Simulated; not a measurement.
# [Tb(H2O)6]3+ (TbH12O6 (+3)) (septet): single points with varied inputs

Aim: run [Tb(H2O)6]3+ (TbH12O6 (+3)) (septet) under a spread of inputs, and see what each costs and gives.

The runs use an electronic-structure code, Gaussian basis; the settings change from run to run.

1 further run of the same task is left out (it didn't finish).

## 1. The relaxed structure

An earlier r2SCAN-D4/def2-SVP relaxation fixed the geometry. Tb takes a core potential in def2 sets; no spin-orbit term is included.

19 atoms, charge 3, spin multiplicity 7.

Atoms are counted from 1 here; the program's logs count them from 0.

Bond lengths: Tb1–O2 2.326 Å, Tb1–O5 2.326 Å, Tb1–O8 2.326 Å, Tb1–O11 2.326 Å, Tb1–O14 2.326 Å, Tb1–O17 2.326 Å, O2–H3 0.979 Å, O2–H4 0.979 Å, O5–H6 0.979 Å, O5–H7 0.979 Å, O8–H9 0.979 Å, O8–H10 0.979 Å, O11–H12 0.979 Å, O11–H13 0.979 Å, O14–H15 0.979 Å, O14–H16 0.979 Å, O17–H18 0.979 Å, O17–H19 0.979 Å. Angles: O2–Tb1–O5 179.9°, O2–Tb1–O8 89.9°, O2–Tb1–O11 90.1°, O2–Tb1–O14 90.0°, O2–Tb1–O17 89.9°, O5–Tb1–O8 89.9°, O5–Tb1–O11 90.0°, O5–Tb1–O14 90.0°, O5–Tb1–O17 90.1°, O8–Tb1–O11 180.0°, O8–Tb1–O14 90.1°, O8–Tb1–O17 90.0°, O11–Tb1–O14 89.9°, O11–Tb1–O17 90.0°, O14–Tb1–O17 179.9°, Tb1–O2–H3 128.0°, Tb1–O2–H4 128.0°, H3–O2–H4 104.0° and more.

Coordinates:

```xyz
19
H12O6Tb
Tb   -0.00032   -0.00044   -0.00050
O     0.17018    0.18778    2.31146
H     0.15309    1.00349    2.85315
H     0.27577   -0.53070    2.96852
O    -0.16519   -0.18793   -2.31304
H    -0.26729    0.53089   -2.97031
H    -0.14801   -1.00352   -2.85495
O     2.31237    0.16773   -0.18106
H     2.96726    0.27271    0.53951
H     2.85671    0.14943   -0.99499
O    -2.31342   -0.16689    0.17922
H    -2.85832   -0.14659    0.99274
H    -2.96793   -0.27326   -0.54151
O    -0.18422    2.31164   -0.17457
H    -0.99939    2.85419   -0.15886
H     0.53495    2.96782   -0.28116
O     0.18012   -2.31246    0.17847
H    -0.54059   -2.96723    0.28333
H     0.99423   -2.85667    0.16454
```

## 2. wB97M-V/def2-mTZVP

Set apart from the defaults: multiplicity 9, atoms shaken by 0.03 Å.

in.yaml

```yaml
crystal:
  periodic: [false, false, false]
  atoms:
    - {symbol: Tb, position_ang: [0.015154, -0.029953, 0.006376]}
    - {symbol: O, position_ang: [0.176133, 0.184646, 2.366088]}
    - {symbol: H, position_ang: [0.165278, 1.000895, 2.841288]}
    - {symbol: H, position_ang: [0.271674, -0.588424, 2.953637]}
    - {symbol: O, position_ang: [-0.122741, -0.232289, -2.290139]}
    - {symbol: H, position_ang: [-0.283436, 0.521592, -2.984193]}
    - {symbol: H, position_ang: [-0.195983, -1.052947, -2.863493]}
    - {symbol: O, position_ang: [2.334345, 0.202624, -0.158443]}
    - {symbol: H, position_ang: [2.929327, 0.232292, 0.520409]}
    - {symbol: H, position_ang: [2.888965, 0.149125, -0.985718]}
    - {symbol: O, position_ang: [-2.306085, -0.099756, 0.203433]}
    - {symbol: H, position_ang: [-2.894415, -0.133173, 0.998787]}
    - {symbol: H, position_ang: [-2.995278, -0.281537, -0.556411]}
    - {symbol: O, position_ang: [-0.139938, 2.317026, -0.210767]}
    - {symbol: H, position_ang: [-0.997459, 2.856432, -0.148260]}
    - {symbol: H, position_ang: [0.549424, 2.956576, -0.274610]}
    - {symbol: O, position_ang: [0.208492, -2.265039, 0.202107]}
    - {symbol: H, position_ang: [-0.527618, -2.957010, 0.274537]}
    - {symbol: H, position_ang: [1.034174, -2.885080, 0.160135]}
basis:
  gaussian: {orbitals: def2-mTZVP}
total_charge: 3
magnetization: {spin_polarized: true, initial_magnetization: 8}
hamiltonian: {xc: {name: wB97M-V}}
scf: {omitted_lower_state_checks: [starts]}
```

On the command line:

```sh
$ dft run in.yaml --threads 4 --pin off --events-out ev --progress --plain --max-ram 6963MiB
```

Standard output:

```text
Functional definition: wB97M-V
  name "wB97M-V"
  cite "Mardirossian & Head-Gordon, J. Chem. Phys. 144, 214110 (2016) doi:10.1063/1.4952647"
  cite "Becke, J. Chem. Phys. 107, 8554 (1997) doi:10.1063/1.475007"
  cite "Vydrov & Van Voorhis, J. Chem. Phys. 133, 244103 (2010) doi:10.1063/1.3521275"
  # Of w^i u^j: cxij and so on, Table III.
  parameter omega = 0.3/bohr
  parameter cx = 0.15
  parameter cx01 = 1.007
  parameter cx10 = 0.259
  parameter css00 = 0.443
  parameter css04 = -1.437
  parameter css10 = -4.535
  parameter css20 = -3.390
  parameter css43 = 4.278
  parameter cos00 = 1.000
  parameter cos10 = 1.358
  parameter cos20 = 2.924
  parameter cos21 = -8.812
  parameter cos60 = -1.390
  parameter cos61 = 9.142
  parameter b = 6.0
  parameter c = 0.01
  gx(w, u) = 1 - cx + cx01*u + cx10*w
  gss(w, u) = css00 + css04*u^4 + css10*w + css20*w^2 + css43*w^4*u^3
  gos(w, u) = cos00 + cos10*w + (cos20 + cos21*u)*w^2 + (cos60 + cos61*u)*w^6
  exchange = spin_sum(e_x_unif_sr(omega)*gx(b97_w, b97_u_x)) + cx*exact_x_sr(omega) + exact_x_lr(omega)
  correlation = spin_sum(e_c_pw_mod_same_spin*gss(b97_w, b97_u_same))
      + integral(e_c_pw_mod_opposite_spin*gos(b97_w_opposite, b97_u_opposite)) + vv10(b, c)
these checks for a lower state are left out or cut short: starts
basis functions trapped inside cores are left out: 1
2247 factors; their error is unknown
628 factors; integrals over basis functions are off by at most 1.0e-5 eV
mean field evaluation 1: about -34802.7891 eV, gradient 1.2e2 eV
mean field evaluation 2: about -34220.0498 eV, gradient 6.1e2 eV
mean field evaluation 4: about -34847.2236 eV, gradient 2.0e1 eV
mean field evaluation 8: about -34848.4555 eV, gradient 2.1e0 eV
mean field evaluation 16: about -34851.3323 eV, gradient 1.9e-1 eV
mean field evaluation 32: about -34851.3632 eV, gradient 3.5e-4 eV
mean field -34851.36317648 eV, -1280.7639736334 hartree, gradient 9.5e-6 eV, S^2 20.007860; 0 other end points of the search recorded, 0 dependent functions left out
reference -34851.36332917 eV, -1280.7639792446 hartree; 51, 43 occupied and 197, 205 virtual orbitals, 2247 factors
Total energy: -34851.36332917 eV, -1280.7639792446 hartree
Checks for a lower state left out: starts
```

Wall time 8.3 min (4 threads of Intel Xeon at 2.50GHz, shared host); peak memory 2.4 GiB.

⟨S²⟩ 20.008.

## 3. RPA/def2-SVP

Set apart from the defaults: atoms shaken by 0.15 Å.

in.yaml

```yaml
crystal:
  periodic: [false, false, false]
  atoms:
    - {symbol: Tb, position_ang: [0.165724, -0.288351, -0.140811]}
    - {symbol: O, position_ang: [-0.060674, 0.081690, 2.288635]}
    - {symbol: H, position_ang: [0.450014, 1.031892, 2.615134]}
    - {symbol: H, position_ang: [0.294113, -0.496850, 3.195886]}
    - {symbol: O, position_ang: [-0.128525, -0.046685, -2.155333]}
    - {symbol: H, position_ang: [-0.220906, 0.563679, -2.861235]}
    - {symbol: H, position_ang: [-0.236880, -0.800616, -2.917835]}
    - {symbol: O, position_ang: [2.193657, 0.234785, -0.329179]}
    - {symbol: H, position_ang: [2.740828, 0.229532, 0.768327]}
    - {symbol: H, position_ang: [2.589712, 0.307120, -0.906182]}
    - {symbol: O, position_ang: [-2.410427, -0.267899, 0.029097]}
    - {symbol: H, position_ang: [-2.745097, -0.054638, 0.790770]}
    - {symbol: H, position_ang: [-2.961051, -0.338007, -0.471951]}
    - {symbol: O, position_ang: [-0.155330, 1.996408, -0.218520]}
    - {symbol: H, position_ang: [-0.998603, 2.832761, -0.222411]}
    - {symbol: H, position_ang: [0.294860, 2.968083, -0.224937]}
    - {symbol: O, position_ang: [0.129202, -2.595189, 0.256274]}
    - {symbol: H, position_ang: [-0.480996, -2.877595, 0.191693]}
    - {symbol: H, position_ang: [0.749147, -2.895461, 0.336670]}
basis:
  gaussian: {orbitals: def2-SVP}
total_charge: 3
magnetization: {spin_polarized: true, initial_magnetization: 6}
hamiltonian: {xc: {name: HF}}
correlation: {method: rpa}
```

The command is unchanged.

Standard output:

```text
Functional definition: HF
  name "HF"
  cite "Fock, Z. Phys. 61, 126 (1930) doi:10.1007/BF01340294"
  parent pbe
  exchange = exact_x
  correlation = 0
basis functions trapped inside cores are left out: 1
2141 factors; integrals over basis functions are off by at most 1.5e-3 eV
mean field evaluation 1: about -34676.0508 eV, gradient 9.1e1 eV
mean field evaluation 2: about -34676.0566 eV, gradient 9.1e1 eV
mean field evaluation 4: about -34707.4579 eV, gradient 1.1e1 eV
mean field evaluation 8: about -34707.8241 eV, gradient 3.8e-1 eV
mean field evaluation 16: about -34707.8241 eV, gradient 6.6e-2 eV
mean field evaluation 32: about -34707.8513 eV, gradient 6.0e-4 eV
mean field evaluation 64: about -34707.8428 eV, gradient 6.0e-2 eV
mean field evaluation 96: about -34707.6840 eV, gradient 6.1e0 eV
mean field evaluation 128: about -34707.7583 eV, gradient 1.8e-1 eV
mean field evaluation 160: about -34707.7705 eV, gradient 2.5e-6 eV
mean field evaluation 192: about -34707.8064 eV, gradient 2.7e-1 eV
mean field evaluation 224: about -34707.8509 eV, gradient 2.0e-2 eV
mean field evaluation 256: about -34707.7793 eV, gradient 2.5e-1 eV
mean field -34707.85128271 eV, -1275.4900088131 hartree, gradient 3.3e-6 eV, S^2 12.008817; 15 other end points of the search recorded, 0 dependent functions left out
10 core orbitals not correlated: weight in the atoms' cores, before any rotation towards them, 1.000 or more for the frozen orbitals, at most 0.000 for the correlated occupied ones
reference -34707.85128271 eV, -1275.4900088131 hartree; 40, 34 occupied and 171, 177 virtual orbitals, 2141 factors
Total energy: -34767.51997161 eV, -1277.6827926851 hartree
```

Wall time 9.8 min (4 threads of Intel Xeon at 2.50GHz, shared host); peak memory 1.4 GiB.

⟨S²⟩ 12.009.

## 4. SPW92/def2-SVP

in.yaml

```yaml
crystal:
  periodic: [false, false, false]
  atoms:
    - {symbol: Tb, position_ang: [-0.000316, -0.000441, -0.000500]}
    - {symbol: O, position_ang: [0.170181, 0.187781, 2.311461]}
    - {symbol: H, position_ang: [0.153093, 1.003490, 2.853152]}
    - {symbol: H, position_ang: [0.275766, -0.530696, 2.968522]}
    - {symbol: O, position_ang: [-0.165186, -0.187933, -2.313042]}
    - {symbol: H, position_ang: [-0.267293, 0.530891, -2.970314]}
    - {symbol: H, position_ang: [-0.148011, -1.003522, -2.854949]}
    - {symbol: O, position_ang: [2.312372, 0.167729, -0.181064]}
    - {symbol: H, position_ang: [2.967256, 0.272712, 0.539512]}
    - {symbol: H, position_ang: [2.856710, 0.149433, -0.994987]}
    - {symbol: O, position_ang: [-2.313417, -0.166894, 0.179220]}
    - {symbol: H, position_ang: [-2.858322, -0.146586, 0.992736]}
    - {symbol: H, position_ang: [-2.967925, -0.273258, -0.541508]}
    - {symbol: O, position_ang: [-0.184223, 2.311640, -0.174568]}
    - {symbol: H, position_ang: [-0.999391, 2.854185, -0.158856]}
    - {symbol: H, position_ang: [0.534949, 2.967821, -0.281162]}
    - {symbol: O, position_ang: [0.180117, -2.312458, 0.178471]}
    - {symbol: H, position_ang: [-0.540589, -2.967225, 0.283328]}
    - {symbol: H, position_ang: [0.994229, -2.856668, 0.164538]}
basis:
  gaussian: {orbitals: def2-SVP}
total_charge: 3
magnetization: {spin_polarized: true, initial_magnetization: 6}
hamiltonian: {xc: {name: SPW92}}
scf: {omitted_lower_state_checks: [starts]}
```

Same command.

Standard output:

```text
Functional definition: SPW92
  name "SPW92"
  cite "Dirac, Proc. Camb. Phil. Soc. 26, 376 (1930) doi:10.1017/S0305004100016108"
  cite "Slater, Phys. Rev. 81, 385 (1951) doi:10.1103/PhysRev.81.385"
  cite "Perdew & Wang, Phys. Rev. B 45, 13244 (1992) doi:10.1103/PhysRevB.45.13244"
  exchange = slater_x
  correlation = pw_c
these checks for a lower state are left out or cut short: starts
basis functions trapped inside cores are left out: 1
2271 factors; their error is unknown
mean field evaluation 1: about -34346.1070 eV, gradient 5.0e2 eV
mean field evaluation 2: about -24884.5594 eV, gradient 9.8e2 eV
mean field evaluation 4: about -31962.8638 eV, gradient 1.2e3 eV
mean field evaluation 8: about -34743.5470 eV, gradient 2.1e1 eV
mean field evaluation 16: about -34749.1123 eV, gradient 3.0e-2 eV
mean field -34749.11238786 eV, -1277.0063264594 hartree, gradient 4.3e-6 eV, S^2 12.006207; 0 other end points of the search recorded, 0 dependent functions left out
reference -34749.11250510 eV, -1277.0063307679 hartree; 50, 44 occupied and 171, 177 virtual orbitals, 2271 factors
Total energy: -34749.11250510 eV, -1277.0063307679 hartree
Checks for a lower state left out: starts
```

Run time: 23 s. Hardware: 4 threads of Intel Xeon at 2.50GHz, shared host; peak memory 0.98 GiB.

⟨S²⟩ 12.006.

## 5. All runs side by side

```tsv
level	charge	multiplicity	geometry	functions	energy (eV)	time
wB97M-V/def2-mTZVP	3	9	shaken	248	-34851.363	8.3 min
RPA/def2-SVP	3	7	shaken	221	-34767.520	9.8 min
SPW92/def2-SVP	3	7	relaxed	221	-34749.113	23 s
```

## 6. Summary of results

| quantity | value |
| --- | --- |
| runs | 3 |
| quickest | SPW92/def2-SVP, 23 s |
| slowest | RPA/def2-SVP, 9.8 min |

What this shows: The runs differ in state or geometry as well as level, so their energies can't be set against each other. Run time spans a factor of 26, from SPW92/def2-SVP to RPA/def2-SVP. The jobs differ in tasks and options as well as level.
